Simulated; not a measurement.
# Equilibrium volume per atom of black phosphorus: levels of theory against measurement

Reference value: 18.97 Å³/atom (measured, temperature not stated, not corrected to a static lattice; as tabulated in Appalakondaiah et al. (2012), arXiv:1211.3512).

Q: Put these levels in order of the equilibrium volume per atom that they give for black phosphorus, smallest first: HSE06-D3(BJ), LDA, PBE, PBEsol-D3(BJ), r²SCAN-D4.

A: PBEsol-D3(BJ) (15.85 Å³/atom), LDA (17.25 Å³/atom), HSE06-D3(BJ) (17.51 Å³/atom), r²SCAN-D4 (19.69 Å³/atom), PBE (21.34 Å³/atom)

Differences against the reference: LDA -9.1 %, PBE +12.5 %, PBEsol-D3(BJ) -16.4 %, r²SCAN-D4 +3.8 %, HSE06-D3(BJ) -7.7 %.

The reference isn't brought to a static lattice, while the calculations are for one, so the differences are not the levels' errors alone. A static lattice is as a rule a little smaller than the measured one.  Black phosphorus is a semiconductor, but the PBEsol-D3(BJ) and LDA cells come out without a gap. The PBEsol-D3(BJ) cell is also much shortened within the layers (c = 3.84 Å, against 4.47 Å with r²SCAN-D4), so its small volume isn't a matter of layer spacing alone. PBE: for a layered or molecular solid the relaxed cell lies over 5 % above the published volume, where the minimum can be shallow. PBE: the cell comes from a level without a dispersion term, which matters for the spacing of layers, chains or molecules. LDA: LDA has no dispersion term either, though it tends to give short spacings of layers, chains or molecules. Cutoffs and k meshes differ between the levels. The program's density-functional and Hartree–Fock values are scalar-relativistic unless marked +SOC, with PAW data made under PBE.

Differences are worked out from the printed values.
